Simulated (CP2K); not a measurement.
# C2H4F2 (SMILES CC(F)F): PBE/DZVP-MOLOPT-SR-GTH (core potential)

What is the vertical ionisation energy of C2H4F2 at PBE/DZVP-MOLOPT-SR-GTH (core potential)? 

The results are computed with CP2K 2026.2.

1 further run of the same task is left out (set aside as unsound or not needed).

**The experiment to reproduce.**

From NIST CCCBDB, for the gas: dipole moment 2.27 D.

The runs below are set against these values where they give the same quantity.

### Step 1. The system as given

The species is C2H4F2 (8 atoms), meant as a singlet with charge 0. As SMILES, `CC(F)F`. The coordinates come from a PBE0-D4/def2-TZVP relaxation.

Bond lengths: C1–C2 1.497 Å, C2–F3 1.361 Å, C2–F4 1.361 Å, C1–H5 1.091 Å, C1–H6 1.091 Å, C1–H7 1.090 Å, C2–H8 1.095 Å. Some angles: C1–C2–F3 110.3°, C1–C2–F4 110.3°, F3–C2–F4 107.0°, C1–C2–H8 114.0°, F3–C2–H8 107.5°, F4–C2–H8 107.5°, C2–C1–H5 109.4°, C2–C1–H6 109.9°, C2–C1–H7 109.9°, H5–C1–H6 109.3°.

### Step 2. The energy at PBE/DZVP-MOLOPT-SR-GTH (core potential)

Input file molecule.xyz:

```xyz
8

C      0.003300     0.777600     0.023300
C     -0.052000    -0.718200    -0.008200
F      0.925500    -1.243400     0.779100
F      0.168200    -1.172100    -1.271900
H      0.981400     1.111900    -0.325400
H     -0.157200     1.132800     1.041800
H     -0.771000     1.190600    -0.624000
H     -1.006100    -1.136400     0.329500
```

Input file gas.inp:

```
&GLOBAL
  PROJECT gas
  RUN_TYPE ENERGY
  PRINT_LEVEL MEDIUM
&END GLOBAL

&FORCE_EVAL
  METHOD QUICKSTEP
  &DFT
    BASIS_SET_FILE_NAME BASIS_MOLOPT
    POTENTIAL_FILE_NAME GTH_POTENTIALS
    CHARGE 0
    MULTIPLICITY 1
    &QS
      METHOD GPW
      EPS_DEFAULT 1.0E-10
    &END QS
    &MGRID
      CUTOFF 400
      REL_CUTOFF 50
      NGRIDS 4
    &END MGRID
    &POISSON
      PERIODIC NONE
      POISSON_SOLVER MULTIPOLE
    &END POISSON
    &SCF
      SCF_GUESS ATOMIC
      EPS_SCF 1.0E-06
      MAX_SCF 100
      ADDED_MOS 5
      &DIAGONALIZATION
        ALGORITHM STANDARD
      &END DIAGONALIZATION
      &MIXING
        METHOD BROYDEN_MIXING
        ALPHA 0.4
        NBUFFER 4
      &END MIXING
    &END SCF
    &XC
      &XC_FUNCTIONAL PBE
      &END XC_FUNCTIONAL
    &END XC
    &PRINT
      &MOMENTS
        PERIODIC F
        REFERENCE COM
        MAX_MOMENT 1
      &END MOMENTS
      &MO ON
        ENERGIES T
        OCCUPATION_NUMBERS T
        NDIGITS 6
        &EACH
          QS_SCF 0
        &END EACH
        ADD_LAST NUMERIC
      &END MO
      &HIRSHFELD OFF
      &END HIRSHFELD
    &END PRINT
  &END DFT
  &SUBSYS
    &CELL
      ABC [angstrom] 9 9.4 9.3
      PERIODIC NONE
    &END CELL
    &TOPOLOGY
      COORD_FILE_NAME molecule.xyz
      COORD_FILE_FORMAT XYZ
      &CENTER_COORDINATES
      &END CENTER_COORDINATES
    &END TOPOLOGY
    &KIND C
      BASIS_SET DZVP-MOLOPT-SR-GTH-q4
      POTENTIAL GTH-PBE-q4
    &END KIND
    &KIND F
      BASIS_SET DZVP-MOLOPT-SR-GTH-q7
      POTENTIAL GTH-PBE-q7
    &END KIND
    &KIND H
      BASIS_SET DZVP-MOLOPT-SR-GTH-q1
      POTENTIAL GTH-PBE-q1
    &END KIND
  &END SUBSYS
&END FORCE_EVAL
```

Run with:

```bash
$ OMP_NUM_THREADS=1 cp2k.psmp -i gas.inp -o gas.out
```

Log:

```text
CP2K| version string:                                       CP2K version 2026.2
[...]
 GLOBAL| Method name                                                        CP2K
[...]
 GLOBAL| Run type                                                         ENERGY
[...]
 DFT| Spin restricted Kohn-Sham (RKS) calculation                            RKS
 DFT| Multiplicity                                                             1
[...]
 DFT| Charge                                                                   0
[...]
 FUNCTIONAL| PBE:
 QS| Method:                                                                 GPW
[...]
 QS| Density cutoff [a.u.]:                                                200.0
[...]
 QS| Relative density cutoff [a.u.]:                                        25.0
[...]
                             - Atoms:                                          8
[...]
                             - Spherical basis functions:                     72
[...]
 Number of electrons:                                                         26
[...]
     1 NoMix/Diag. 0.40E+00    1.0     0.96055145       -61.6930380248 -6.17E+01
[...]
    17 Broy./Diag. 0.40E+00    1.2     0.00000060       -62.2523854928  4.02E-06
  *** SCF run converged in    17 steps ***
[...]
  Overlap energy of the core charge distribution:               0.00000121846158
  Self energy of the core charge distribution:               -160.93677713373367
  Core Hamiltonian energy:                                     46.73530562525174
  Hartree energy:                                              66.23087673876088
  Exchange-correlation energy:                                -14.28179194157938
  Total energy:                                               -62.25238549283883
[...]
                     Mulliken Population Analysis
 #  Atom  Element  Kind  Atomic population                           Net charge
       1     C        1          4.258250                             -0.258250
       2     C        1          3.804842                              0.195158
       3     F        2          7.156319                             -0.156319
       4     F        2          7.156286                             -0.156286
       5     H        3          0.905731                              0.094269
       6     H        3          0.906628                              0.093372
       7     H        3          0.906644                              0.093356
       8     H        3          0.905303                              0.094697
 # Total charge                             26.000000                 -0.000000
[...]
  Dipole moment [Debye]
    X= -0.1317996E+01 Y=  0.1565566E+01 Z=  0.5409657E+00  Total=      2.1167795
 ENERGY| Total FORCE_EVAL ( QS ) energy [hartree]            -62.252385492838833
[...]
```

Run time: 21 s. Hardware: 1 thread of Arm Neoverse V1, shared host; peak memory 1.1 GiB.

### Step 3. The doublet cation

Input file calc.inp:

```
&GLOBAL
 PROJECT_NAME calc
 RUN_TYPE ENERGY
 PRINT_LEVEL MEDIUM
&END GLOBAL

&FORCE_EVAL
 METHOD QUICKSTEP
 &DFT
  BASIS_SET_FILE_NAME BASIS_MOLOPT
  POTENTIAL_FILE_NAME GTH_POTENTIALS
  CHARGE 1
  MULTIPLICITY 2
  UNRESTRICTED_KOHN_SHAM T
  &QS
   METHOD GPW
   EPS_DEFAULT 1.0E-10
  &END QS
  &MGRID
   CUTOFF 400
   REL_CUTOFF 50
   NGRIDS 4
  &END MGRID
  &POISSON
   PERIODIC NONE
   POISSON_SOLVER MULTIPOLE
  &END POISSON
  ! SCF settings
  &SCF
   SCF_GUESS ATOMIC
   EPS_SCF 1.0E-06
   MAX_SCF 80
   ADDED_MOS 5
   &DIAGONALIZATION
    ALGORITHM STANDARD
   &END DIAGONALIZATION
   &MIXING
    METHOD DIRECT_P_MIXING
    ALPHA 0.4
   &END MIXING
  &END SCF
  ! functional
  &XC
   &XC_FUNCTIONAL PBE
   &END XC_FUNCTIONAL
  &END XC
  &PRINT
   &MOMENTS
    PERIODIC F
    REFERENCE COM
    MAX_MOMENT 1
   &END MOMENTS
   &MO ON
    ENERGIES T
    OCCUPATION_NUMBERS T
    NDIGITS 6
    &EACH
     QS_SCF 0
    &END EACH
    ADD_LAST NUMERIC
   &END MO
   &HIRSHFELD OFF
   &END HIRSHFELD
  &END PRINT
 &END DFT
 &SUBSYS
  &CELL
   ABC [angstrom] 9 9.4 9.3
   PERIODIC NONE
  &END CELL
  &COORD
   UNIT bohr
   C      0.0062361     1.4694510     0.0440306
   C     -0.0982658    -1.3572013    -0.0154958
   F      1.7489415    -2.3496855     1.4722856
   F      0.3178519    -2.2149480    -2.4035427
   H      1.8545772     2.1011865    -0.6149169
   H     -0.2970649     2.1406818     1.9687167
   H     -1.4569788     2.2499079    -1.1791891
   H     -1.9012535    -2.1474848     0.6226648
  &END COORD
  &TOPOLOGY
   &CENTER_COORDINATES
   &END CENTER_COORDINATES
  &END TOPOLOGY
  &KIND C
   BASIS_SET DZVP-MOLOPT-SR-GTH-q4
   POTENTIAL GTH-PBE-q4
  &END KIND
  &KIND F
   BASIS_SET DZVP-MOLOPT-SR-GTH-q7
   POTENTIAL GTH-PBE-q7
  &END KIND
  &KIND H
   BASIS_SET DZVP-MOLOPT-SR-GTH-q1
   POTENTIAL GTH-PBE-q1
  &END KIND
 &END SUBSYS
&END FORCE_EVAL
```

Run with:

```bash
$ OMP_NUM_THREADS=1 cp2k.psmp -i calc.inp -o calc.out
```

Log:

```text
CP2K| version string:                                       CP2K version 2026.2
[...]
 GLOBAL| Method name                                                        CP2K
[...]
 GLOBAL| Run type                                                         ENERGY
[...]
 DFT| Spin unrestricted (spin-polarized) Kohn-Sham calculation               UKS
 DFT| Multiplicity                                                             2
[...]
 DFT| Charge                                                                   1
[...]
 FUNCTIONAL| PBE:
 QS| Method:                                                                 GPW
[...]
 QS| Density cutoff [a.u.]:                                                200.0
[...]
 QS| Relative density cutoff [a.u.]:                                        25.0
[...]
                             - Atoms:                                          8
[...]
                             - Spherical basis functions:                     72
[...]
 Number of electrons:                                                         13
[...]
     1 P_Mix/Diag. 0.40E+00    1.7     0.42090905       -60.9438702629 -6.09E+01
[...]
    20 DIIS/Diag.  0.30E-06    1.8     0.00000028       -61.8201013411 -1.87E-12
  *** SCF run converged in    20 steps ***
[...]
  Overlap energy of the core charge distribution:               0.00000121846148
  Self energy of the core charge distribution:               -160.93677713373367
  Core Hamiltonian energy:                                     46.11430484822702
  Hartree energy:                                              66.85476738247095
  Exchange-correlation energy:                                -13.85239765649137
  Total energy:                                               -61.82010134106559
[...]
  Ideal and single determinant S**2 :                    0.750000       0.751612
[...]
                     Mulliken Population Analysis
 #  Atom  Element  Kind  Atomic population (alpha,beta) Net charge  Spin moment
       1     C        1         2.142754     1.947959    -0.090712     0.194795
       2     C        1         1.925472     1.796764     0.277764     0.128707
       3     F        2         3.573355     3.320753     0.105893     0.252602
       4     F        2         3.573460     3.320254     0.106286     0.253206
       5     H        3         0.441801     0.416657     0.141543     0.025144
       6     H        3         0.431094     0.431787     0.137118    -0.000693
       7     H        3         0.431115     0.431782     0.137103    -0.000668
       8     H        3         0.480951     0.334043     0.185006     0.146907
 # Total charge and spin       13.000000    12.000000     1.000000     1.000000
[...]
  Dipole moment [Debye]
    X= -0.2198534E+01 Y=  0.2454182E+01 Z=  0.8956291E+00  Total=      3.4144855
 ENERGY| Total FORCE_EVAL ( QS ) energy [hartree]            -61.820101341065588
[...]
```

Run time: 38 s. Hardware: 1 thread of Arm Neoverse V1, shared host; peak memory 0.92 GiB.

### Step 4. What came out

At PBE/DZVP-MOLOPT-SR-GTH (core potential):

| quantity | value |
| --- | --- |
| singlet C2H4F2: total energy | -62.25239 Eh |
| singlet C2H4F2: dipole moment | 2.12 D |
| singlet C2H4F2: HOMO energy | -7.85 eV |
| singlet C2H4F2: LUMO energy | 2.24 eV |
| singlet C2H4F2: HOMO–LUMO gap | 10.09 eV |
| doublet cation: total energy | -61.82010 Eh |
| doublet cation: HOMO energy (highest over α and β) | -16.66 eV |
| doublet cation: LUMO energy (lowest over α and β) | -15.66 eV |
| doublet cation: ⟨S²⟩ | 0.752 |
| vertical ionisation energy (to the doublet cation) | 11.763 eV |

The vertical ionisation energy comes to 11.76 eV (1135 kJ/mol). The negative HOMO energy of the first species, 7.85 eV, lies 3.91 eV below that difference. At PBE/DZVP-MOLOPT-SR-GTH: The measured dipole moment is 2.27 D (NIST CCCBDB); the computed value is 0.15 D (7 %) too low.
